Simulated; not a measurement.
A calculation on rock-salt SrSe returned lattice constant a 6.274 Å, bulk modulus 44.8 GPa, cohesive energy 4.54 eV/atom, formation enthalpy -2.380 eV/atom.

For reference: lattice constant a 6.234 Å (measured, room temperature, not corrected to a static lattice; as tabulated in Lucero et al. (2012), arXiv:1111.4515); formation enthalpy -1.999 eV/atom (measured, 298 K, copied from a table, unchecked, no zero-point or thermal correction; as tabulated in the CRC Handbook).

Problem. Which level of theory produced these numbers?
A) PBEsol
B) LDA
C) r²SCAN
D) HSE06

Solution. C, r²SCAN

The others give: LDA 6.122 Å, 50.0 GPa, 4.83 eV/atom, -2.127 eV/atom; PBEsol 6.196 Å, 45.4 GPa, 4.49 eV/atom, -2.078 eV/atom; HSE06 6.271 Å, 43.8 GPa, 4.24 eV/atom, -2.264 eV/atom.

Unless a cell is named, each level is at its own relaxed cell (HSE06 30.82, LDA 28.68, PBEsol 29.73, r²SCAN 30.86 Å³/atom).

Caveats: an element that serves as reference relaxed to a cell well above its measured volume (r²SCAN). The program's density-functional and Hartree–Fock values are scalar-relativistic unless marked +SOC, with PAW data made under PBE.
